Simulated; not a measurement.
# BH4 (quartet): correlated methods under varied settings

What do other methods and options give for BH4 (quartet) at this geometry, and how long do they take?

Program: an electronic-structure code, Gaussian basis. Level of theory: the settings change from run to run. These are calculated values, not measurements.

22 further runs of the same task are left out: 9 that didn't finish, 13 set aside as unsound or not needed.

## 1. What is computed

The geometry is a PBE0/def2-TZVP stationary point (not a proven minimum) of the parent state, kept for this charge and spin.

5 atoms, charge 0, spin multiplicity 4.

Atoms are counted from 1 here; the program's logs count them from 0.

Bond lengths: B1–H2 1.220 Å, B1–H3 1.220 Å, B1–H4 1.220 Å, B1–H5 1.220 Å. Angles: H2–B1–H3 96.8°, H2–B1–H4 96.8°, H2–B1–H5 139.9°, H3–B1–H4 139.9°, H3–B1–H5 96.8°, H4–B1–H5 96.8°.

## 2. CCSD/cc-pVDZ

File in.yaml:

```yaml
crystal:
  periodic: [false, false, false]
  atoms:
    - {symbol: B, position_ang: [0.000000, 0.000000, 0.000000]}
    - {symbol: H, position_ang: [0.414685, 0.812495, 0.810653]}
    - {symbol: H, position_ang: [-0.424327, -0.807694, 0.810461]}
    - {symbol: H, position_ang: [-0.412812, 0.808646, -0.815443]}
    - {symbol: H, position_ang: [0.422454, -0.813448, -0.805671]}
basis:
  gaussian: {orbitals: cc-pVDZ, fitting: {mean_field: def2-universal-jkfit}}
magnetization: {spin_polarized: true, initial_magnetization: 3}
hamiltonian: {xc: {name: PBE0}}
correlation: {method: ccsd, electrons: all}
output: {forces: true}
```

Launch:

```bash
$ dft run in.yaml --threads 1 --pin off --events-out ev --progress --plain --max-ram 2393MiB
```

Log, cut to the lines that bear on the results:

```text
Functional definition: PBE0
  name "PBE0"
  cite "Adamo & Barone, J. Chem. Phys. 110, 6158 (1999) doi:10.1063/1.478522"
  cite "Perdew, Burke & Ernzerhof, Phys. Rev. Lett. 77, 3865 (1996) doi:10.1103/PhysRevLett.77.3865"
  parent pbe
[...]
147 factors; integrals over basis functions are off by at most 2.9e-1 eV
[...]
mean field -728.63980758 eV, -26.7770190387 hartree, gradient 5.6e-7 eV, S^2 3.752204; 5 other end points of the search recorded, 0 dependent functions left out
reference -723.18256288 eV, -26.5764689951 hartree; 6, 3 occupied and 28, 31 virtual orbitals, 147 factors
second order -2.81690541 eV of doubles, -0.12561575 eV of singles
cycle   1  -3.37497456 eV  change   -4.3e-1 eV  update   4.6e-2
[...]
cycle  14  -3.52872156 eV  change   -3.8e-8 eV  update   6.8e-8
[...]
Total energy: -726.71128444 eV, -26.7061471207 hartree
Atom 0 at     0.000000     0.000000     0.000000 Å, force    -2.890599     0.003289    -0.017202 eV/Å
Atom 1 at     0.414685     0.812495     0.810653 Å, force     0.252588     3.773805     3.753396 eV/Å
Atom 2 at    -0.424327    -0.807694     0.810461 Å, force     1.169210    -0.768833     0.779029 eV/Å
Atom 3 at    -0.412812     0.808646    -0.815443 Å, force     1.180146     0.766160    -0.765047 eV/Å
Atom 4 at     0.422454    -0.813448    -0.805671 Å, force     0.288655    -3.774421    -3.750175 eV/Å
Dipole moment:     0.088044    -0.000100     0.000524 e Å
```

Wall time 4.8 s (1 thread of Intel Xeon Platinum 8259CL at 2.50GHz, shared host).

From the report: ⟨S²⟩ of the determinant 3.752 (pure quartet: 3.75); correlation -3.5287 eV; T1 0.015; largest double amplitude 0.05. The orbitals are Kohn-Sham ones, so correlation energy and T1 don't compare with those on Hartree-Fock orbitals.

## 3. HF/cc-pVDZ

File in.yaml:

```yaml
crystal:
  periodic: [false, false, false]
  atoms:
    - {symbol: B, position_ang: [0.000000, 0.000000, 0.000000]}
    - {symbol: H, position_ang: [0.414685, 0.812495, 0.810653]}
    - {symbol: H, position_ang: [-0.424327, -0.807694, 0.810461]}
    - {symbol: H, position_ang: [-0.412812, 0.808646, -0.815443]}
    - {symbol: H, position_ang: [0.422454, -0.813448, -0.805671]}
basis:
  gaussian: {orbitals: cc-pVDZ}
magnetization: {spin_polarized: false, initial_magnetization: 3}
hamiltonian: {xc: hf}
accuracy: high
scf: {lower_state_search: off}
output: {orbitals: {seedname: orbitals}}
```

The command is unchanged.

Log:

```text
Functional definition: HF
  name "HF"
  cite "Fock, Z. Phys. 61, 126 (1930) doi:10.1007/BF01340294"
  parent pbe
  exchange = exact_x
  correlation = 0
these checks for a lower state are left out or cut short: stability, starts, cluster_reference, orbital_swaps, neighbouring_geometries, increment
752 factors; integrals over basis functions are off by at most 2.8e-9 eV
mean field evaluation 1: about -722.2000 eV, gradient 1.1e1 eV
mean field evaluation 2: about -722.2005 eV, gradient 1.1e1 eV
mean field evaluation 4: about -723.2726 eV, gradient 1.4e0 eV
mean field evaluation 8: about -723.3378 eV, gradient 2.9e-3 eV
mean field -723.33782557 eV, -26.5821747938 hartree, gradient 2.3e-8 eV, S^2 3.750000; 0 other end points of the search recorded, 0 dependent functions left out
reference -723.33782557 eV, -26.5821747938 hartree; 6, 3 occupied and 28, 31 virtual orbitals, 752 factors
Total energy: -723.33782557 eV, -26.5821747938 hartree
Checks for a lower state left out: stability, starts, cluster_reference, orbital_swaps, neighbouring_geometries, increment
```

It took 0.27 s on 1 thread of Intel Xeon Platinum 8259CL at 2.50GHz, shared host.

## 4. BCCD(T) on UHF/cc-pVDZ

in.yaml: that of step 3 with these lines changed.

```diff
@@ -10,6 +10,5 @@
   gaussian: {orbitals: cc-pVDZ}
-magnetization: {spin_polarized: false, initial_magnetization: 3}
-hamiltonian: {xc: hf}
+magnetization: {spin_polarized: true, initial_magnetization: 3}
+correlation: {method: bccd_t, electrons: outside_noble_gas}
 accuracy: high
-scf: {lower_state_search: off}
-output: {orbitals: {seedname: orbitals}}
+output: {forces: true}
```

Same command.

Log, cut to the lines that bear on the results:

```text
Functional definition: HF
  name "HF"
  cite "Fock, Z. Phys. 61, 126 (1930) doi:10.1007/BF01340294"
  parent pbe
[...]
752 factors; integrals over basis functions are off by at most 2.8e-9 eV
[...]
mean field -723.40526826 eV, -26.5846532668 hartree, gradient 2.8e-8 eV, S^2 3.754565; 6 other end points of the search recorded, 0 dependent functions left out
determinant -723.40526826 eV, -26.5846532668 hartree, with singles and doubles -726.66029520 eV, -26.7042733005 hartree
determinant -720.41872109 eV, -26.4748996827 hartree, with singles and doubles -723.96750099 eV, -26.6053149387 hartree
1 core orbitals not correlated: weight in the atoms' cores, before any rotation towards them, 1.000 or more for the frozen orbitals, at most 0.000 for the correlated occupied ones
reference -723.40526826 eV, -26.5846532668 hartree; 5, 2 occupied and 28, 31 virtual orbitals, 752 factors
second order -2.56716917 eV of doubles, -0.00000000 eV of singles
cycle   1  -3.25585088 eV  change   -8.2e-4 eV  update   4.7e-3
[...]
cycle  19  -3.25443990 eV  change  -1.6e-10 eV  update  5.8e-10
perturbative correction -0.07937008 eV, -0.0029167966 hartree
[...]
Total energy: -726.73907824 eV, -26.7071685240 hartree
Atom 0 at     0.000000     0.000000     0.000000 Å, force    -2.872291     0.003268    -0.017093 eV/Å
Atom 1 at     0.414685     0.812495     0.810653 Å, force     0.264059     3.770153     3.749847 eV/Å
Atom 2 at    -0.424327    -0.807694     0.810461 Å, force     1.148295    -0.812008     0.822360 eV/Å
Atom 3 at    -0.412812     0.808646    -0.815443 Å, force     1.159846     0.809382    -0.808624 eV/Å
Atom 4 at     0.422454    -0.813448    -0.805671 Å, force     0.300091    -3.770795    -3.746489 eV/Å
Dipole moment:     0.087364    -0.000099     0.000520 e Å
```

Wall time 5 s (1 thread of Intel Xeon Platinum 8259CL at 2.50GHz, shared host).

From the report: ⟨S²⟩ of the determinant 3.755 (pure quartet: 3.75); correlation -3.3338 eV; largest double amplitude 0.05.

## 5. CCSD(T) on ROHF/def2-mTZVP

in.yaml: that of step 4 with these lines changed.

```diff
@@ -9,6 +9,4 @@
 basis:
-  gaussian: {orbitals: cc-pVDZ}
-magnetization: {spin_polarized: true, initial_magnetization: 3}
-correlation: {method: bccd_t, electrons: outside_noble_gas}
-accuracy: high
-output: {forces: true}
+  gaussian: {orbitals: def2-mTZVP}
+magnetization: {spin_polarized: false, initial_magnetization: 3}
+correlation: {method: ccsd_t, electrons: all}
```

Same command.

Log, cut to the lines that bear on the results:

```text
Functional definition: HF
  name "HF"
  cite "Fock, Z. Phys. 61, 126 (1930) doi:10.1007/BF01340294"
  parent pbe
[...]
321 factors; integrals over basis functions are off by at most 9.7e-4 eV
[...]
mean field -723.38647413 eV, -26.5839625951 hartree, gradient 1.3e-6 eV, S^2 3.750000; 8 other end points of the search recorded, 0 dependent functions left out
[...]
determinant -723.38647413 eV, -26.5839625951 hartree, with singles and doubles -726.60487248 eV, -26.7022365532 hartree
determinant -721.54899181 eV, -26.5164363655 hartree, with singles and doubles -724.98997836 eV, -26.6428902887 hartree
determinant -720.30674161 eV, -26.4707845127 hartree, with singles and doubles -723.66073358 eV, -26.5940414443 hartree
determinant -720.19551237 eV, -26.4666969135 hartree, with singles and doubles -723.40606629 eV, -26.5846825940 hartree
reference -723.38647413 eV, -26.5839625951 hartree; 6, 3 occupied and 25, 28 virtual orbitals, 321 factors
second order -2.54098070 eV of doubles, -0.04735860 eV of singles
cycle   1  -3.21852306 eV  change   -1.2e-4 eV  update   8.2e-4
[...]
cycle   8  -3.21886754 eV  change    7.8e-6 eV  update   1.8e-6
perturbative correction -0.06863368 eV, -0.0025222414 hartree
Total energy: -726.67397535 eV, -26.7047760367 hartree
```

Run time: 1.9 s. Hardware: 1 thread of Intel Xeon Platinum 8259CL at 2.50GHz, shared host.

From the report: correlation -3.2875 eV; T1 0.023; largest double amplitude 0.06.

## 6. CASSCF(5,7)/cc-pVDZ

in.yaml: that of step 5 with these lines changed.

```diff
@@ -9,4 +9,5 @@
 basis:
-  gaussian: {orbitals: def2-mTZVP}
+  gaussian: {orbitals: cc-pVDZ}
 magnetization: {spin_polarized: false, initial_magnetization: 3}
-correlation: {method: ccsd_t, electrons: all}
+correlation: {active_space: {window: {electrons: 5, orbitals: 7}}}
+scf: {lower_state_search: full}
```

Same command.

Log:

```text
Functional definition: HF
  name "HF"
  cite "Fock, Z. Phys. 61, 126 (1930) doi:10.1007/BF01340294"
  parent pbe
  exchange = exact_x
  correlation = 0
301 factors; integrals over basis functions are off by at most 8.8e-4 eV
mean field evaluation 1: about -722.2000 eV, gradient 1.1e1 eV
mean field evaluation 2: about -722.2005 eV, gradient 1.1e1 eV
mean field evaluation 4: about -723.2725 eV, gradient 1.4e0 eV
mean field evaluation 8: about -723.3378 eV, gradient 2.9e-3 eV
mean field evaluation 16: about -723.3378 eV, gradient 1.1e-2 eV
mean field evaluation 32: about -723.3151 eV, gradient 7.1e-1 eV
mean field evaluation 64: about -723.2372 eV, gradient 2.7e0 eV
mean field -723.33779910 eV, -26.5821738209 hartree, gradient 2.5e-6 eV, S^2 3.750000; 7 other end points of the search recorded, 0 dependent functions left out
reference -723.33779910 eV, -26.5821738209 hartree; 6, 3 occupied and 28, 31 virtual orbitals, 301 factors
state -724.09804527 eV, -26.6101123525 hartree
Total energy: -724.09804527 eV, -26.6101123525 hartree
```

It took 2.5 s on 1 thread of Intel Xeon Platinum 8259CL at 2.50GHz, shared host.

From the report: 245 determinants; active occupations 1.97, 1.00, 1.00, 1.00, 0.02, 0.01, 0.01.

## 7. NEVPT4(SD)(5,6)/6-31G

in.yaml: that of step 6 with these lines changed.

```diff
@@ -9,5 +9,6 @@
 basis:
-  gaussian: {orbitals: cc-pVDZ}
+  gaussian: {orbitals: 6-31G, fitting: {mean_field: def2-universal-jkfit}}
 magnetization: {spin_polarized: false, initial_magnetization: 3}
-correlation: {active_space: {window: {electrons: 5, orbitals: 7}}}
-scf: {lower_state_search: full}
+correlation: {method: fic_nevpt4_sd, electrons: all, active_space: {window: {electrons: 5, orbitals: 6}}}
+accuracy: high
+scf: {lower_state_search: off}
```

The command is unchanged.

Log, cut to the lines that bear on the results:

```text
Functional definition: HF
  name "HF"
  cite "Fock, Z. Phys. 61, 126 (1930) doi:10.1007/BF01340294"
  parent pbe
[...]
147 factors; integrals over basis functions are off by at most 5.5e-2 eV
[...]
mean field -722.61997758 eV, -26.5557943665 hartree, gradient 4.4e-8 eV, S^2 3.750000; 0 other end points of the search recorded, 0 dependent functions left out
reference -722.61997758 eV, -26.5557943665 hartree; 6, 3 occupied and 11, 14 virtual orbitals, 147 factors
state -723.16843769 eV, -26.5759499039 hartree
state -723.16843769 eV, -26.5759499039 hartree; corrected -724.67998204 eV, -26.6314981341 hartree
Total energy: -724.67998204 eV, -26.6314981341 hartree
Checks for a lower state left out: stability, starts, cluster_reference, orbital_swaps, neighbouring_geometries, increment
```

Run time: 0.75 s. Hardware: 1 thread of Intel Xeon Platinum 8259CL at 2.50GHz, shared host.

From the report: 46 determinants; active occupations 1.97, 1.00, 1.00, 0.99, 0.02, 0.01.

## 8. BCCD(T) on UHF/cc-pVDZ

File in.yaml:

```yaml
crystal:
  periodic: [false, false, false]
  atoms:
    - {symbol: B, position_ang: [0.000000, 0.000000, 0.000000]}
    - {symbol: H, position_ang: [0.414685, 0.812495, 0.810653]}
    - {symbol: H, position_ang: [-0.424327, -0.807694, 0.810461]}
    - {symbol: H, position_ang: [-0.412812, 0.808646, -0.815443]}
    - {symbol: H, position_ang: [0.422454, -0.813448, -0.805671]}
basis:
  gaussian: {orbitals: cc-pVDZ}
magnetization: {spin_polarized: true, initial_magnetization: 3}
correlation: {method: bccd_t, electrons: valence}
output: {forces: true}
```

Launched as before.

Log, cut to the lines that bear on the results:

```text
Functional definition: HF
  name "HF"
  cite "Fock, Z. Phys. 61, 126 (1930) doi:10.1007/BF01340294"
  parent pbe
[...]
301 factors; integrals over basis functions are off by at most 8.8e-4 eV
[...]
mean field -723.40524112 eV, -26.5846522693 hartree, gradient 2.8e-6 eV, S^2 3.754565; 6 other end points of the search recorded, 0 dependent functions left out
determinant -723.40524112 eV, -26.5846522693 hartree, with singles and doubles -726.66027912 eV, -26.7042727095 hartree
determinant -720.41870139 eV, -26.4748989586 hartree, with singles and doubles -723.96749616 eV, -26.6053147612 hartree
1 core orbitals not correlated: weight in the atoms' cores, before any rotation towards them, 1.000 or more for the frozen orbitals, at most 0.000 for the correlated occupied ones
reference -723.40524112 eV, -26.5846522693 hartree; 5, 2 occupied and 28, 31 virtual orbitals, 301 factors
second order -2.56716209 eV of doubles, -0.00000000 eV of singles
cycle   1  -3.25586244 eV  change   -8.2e-4 eV  update   4.7e-3
[...]
cycle  11  -3.25445163 eV  change   -2.0e-7 eV  update   2.4e-7
perturbative correction -0.07937047 eV, -0.0029168110 hartree
[...]
Total energy: -726.73906322 eV, -26.7071679718 hartree
Atom 0 at     0.000000     0.000000     0.000000 Å, force    -2.872279     0.003268    -0.017093 eV/Å
Atom 1 at     0.414685     0.812495     0.810653 Å, force     0.264054     3.770163     3.749857 eV/Å
Atom 2 at    -0.424327    -0.807694     0.810461 Å, force     1.148294    -0.812011     0.822363 eV/Å
Atom 3 at    -0.412812     0.808646    -0.815443 Å, force     1.159845     0.809385    -0.808627 eV/Å
Atom 4 at     0.422454    -0.813448    -0.805671 Å, force     0.300086    -3.770805    -3.746499 eV/Å
Dipole moment:     0.087363    -0.000099     0.000520 e Å
```

Run time: 2.4 s. Hardware: 1 thread of Intel Xeon Platinum 8259CL at 2.50GHz, shared host.

From the report: ⟨S²⟩ of the determinant 3.755 (pure quartet: 3.75); correlation -3.3338 eV; largest double amplitude 0.05.

## 9. CISD/cc-pVDZ

in.yaml: that of step 8 with these lines changed.

```diff
@@ -10,4 +10,4 @@
   gaussian: {orbitals: cc-pVDZ}
-magnetization: {spin_polarized: true, initial_magnetization: 3}
-correlation: {method: bccd_t, electrons: valence}
+magnetization: {spin_polarized: false, initial_magnetization: 3}
+correlation: {active_space: {ras: {orbitals: [2, 3, 28], electrons: 7, max_holes: 2, max_particles: 2}, fixed_orbitals: true}}
 output: {forces: true}
```

Launched as before.

Log, cut to the lines that bear on the results:

```text
Functional definition: HF
  name "HF"
  cite "Fock, Z. Phys. 61, 126 (1930) doi:10.1007/BF01340294"
  parent pbe
[...]
301 factors; integrals over basis functions are off by at most 8.8e-4 eV
[...]
mean field -723.33779910 eV, -26.5821738209 hartree, gradient 2.5e-6 eV, S^2 3.750000; 3 other end points of the search recorded, 0 dependent functions left out
reference -723.33779910 eV, -26.5821738209 hartree; 6, 3 occupied and 28, 31 virtual orbitals, 301 factors
state -726.58229843 eV, -26.7014069720 hartree
[...]
Total energy: -726.58229843 eV, -26.7014069720 hartree
Atom 0 at     0.000000     0.000000     0.000000 Å, force    -2.909653     0.003311    -0.017316 eV/Å
Atom 1 at     0.414685     0.812495     0.810653 Å, force     0.248548     3.811826     3.791164 eV/Å
Atom 2 at    -0.424327    -0.807694     0.810461 Å, force     1.182863    -0.731338     0.741375 eV/Å
Atom 3 at    -0.412812     0.808646    -0.815443 Å, force     1.193264     0.728634    -0.727235 eV/Å
Atom 4 at     0.422454    -0.813448    -0.805671 Å, force     0.284978    -3.812433    -3.787989 eV/Å
Dipole moment:     0.087424    -0.000099     0.000520 e Å
```

Wall time 4 s (1 thread of Intel Xeon Platinum 8259CL at 2.50GHz, shared host).

From the report: 11,040 determinants.

## 10. CCSDT(Q) on UHF/cc-pVDZ

in.yaml: that of step 9 with these lines changed.

```diff
@@ -10,4 +10,4 @@
   gaussian: {orbitals: cc-pVDZ}
-magnetization: {spin_polarized: false, initial_magnetization: 3}
-correlation: {active_space: {ras: {orbitals: [2, 3, 28], electrons: 7, max_holes: 2, max_particles: 2}, fixed_orbitals: true}}
-output: {forces: true}
+magnetization: {spin_polarized: true, initial_magnetization: 3}
+correlation: {method: ccsdt_q, electrons: all}
+scf: {omitted_lower_state_checks: [cluster_reference]}
```

Same command.

Log, cut to the lines that bear on the results:

```text
Functional definition: HF
  name "HF"
  cite "Fock, Z. Phys. 61, 126 (1930) doi:10.1007/BF01340294"
  parent pbe
[...]
638 factors; integrals over basis functions are off by at most 1.8e-7 eV
[...]
a density is far from that of the atoms, so the factors are made again for it
670 factors; integrals over basis functions are off by at most 1.7e-7 eV
[...]
mean field -723.40526823 eV, -26.5846532659 hartree, gradient 2.9e-6 eV, S^2 3.754565; 6 other end points of the search recorded, 0 dependent functions left out
reference -723.40526823 eV, -26.5846532659 hartree; 6, 3 occupied and 28, 31 virtual orbitals, 670 factors
second order -2.62489298 eV of doubles, -0.00000000 eV of singles
cycle   1  -3.09545747 eV  change   -4.7e-1 eV  update   5.7e-2
[...]
cycle  15  -3.40928617 eV  change   -7.9e-7 eV  update   3.3e-7
perturbative correction -0.00274774 eV, -0.0001009775 hartree
Total energy: -726.81730214 eV, -26.7100431992 hartree
Checks for a lower state left out: cluster_reference
```

Run time: 9 s. Hardware: 1 thread of Intel Xeon Platinum 8259CL at 2.50GHz, shared host.

From the report: ⟨S²⟩ of the determinant 3.755 (pure quartet: 3.75); correlation -3.4120 eV; T1 0.022; largest double amplitude 0.06.

## 11. All runs side by side

Where basis and cores are those of an earlier UCCSDT(Q)/cc-pVDZ run (-726.7615 eV), and the state is the same kind, the miss against it is given.

```csv
level,correlated,functions,energy (eV),from UCCSDT(Q) (meV),time
CCSD/cc-pVDZ (on PBE0 orbitals),all,34,-726.7113,,4.8 s
HF/cc-pVDZ,,34,-723.3378,3423.7,0.27 s
BCCD(T) on UHF/cc-pVDZ,outside noble gas,34,-726.7391,22.4,5 s
CCSD(T) on ROHF/def2-mTZVP,all,31,-726.6740,,1.9 s
"CASSCF(5,7)/cc-pVDZ",,34,-724.0980,2663.4,2.5 s
"NEVPT4(SD)(5,6)/6-31G",all,17,-724.6800,,0.75 s
BCCD(T) on UHF/cc-pVDZ,valence,34,-726.7391,22.4,2.4 s
CISD/cc-pVDZ,valence,34,-726.5823,,4 s
CCSDT(Q) on UHF/cc-pVDZ,all,34,-726.8173,,9 s
```

## 12. Summary of results

```
quantity                         value
    runs                             9
quickest            HF/cc-pVDZ, 0.27 s
 slowest  CCSDT(Q) on UHF/cc-pVDZ, 9 s
```

**Reading.** Total energies in different bases, with other cores or another treatment of relativity can't be set against each other. CCSDT(Q) on UHF/cc-pVDZ took 33 times as long as HF/cc-pVDZ; the jobs differ in more than the method. Hartree-Fock, CASSCF and CASCI lack dynamic correlation by design.
